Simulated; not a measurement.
Consider the following.

InSb (zinc blende, F-43m), a = b = c = 6.6353 Å, α = β = γ = 90.00°; the cell used has 2 atoms.

This is the PBE-relaxed structure.

Problem. All from PBE in a plane-wave PAW code, unless another level is named. Give the electronic character.

Solution. no gap, with almost no states at the Fermi level (zero-gap or semimetallic).

Problem. Next, the formation energy from the elements (no fitted shifts)?

Solution. -0.13 eV/atom.

Symmetry was held in the PBE relaxation. The measured gap is 0.26 eV (E0, Γ; static lattice; as given in arXiv:2302.06325), which this level misses. The references are the lowest solids computed at this level, not always the standard phases. Scalar-relativistic: spin–orbit coupling is off unless named, which matters more the heavier the elements.

Potentials: the earlier of the program's two PAW sets.
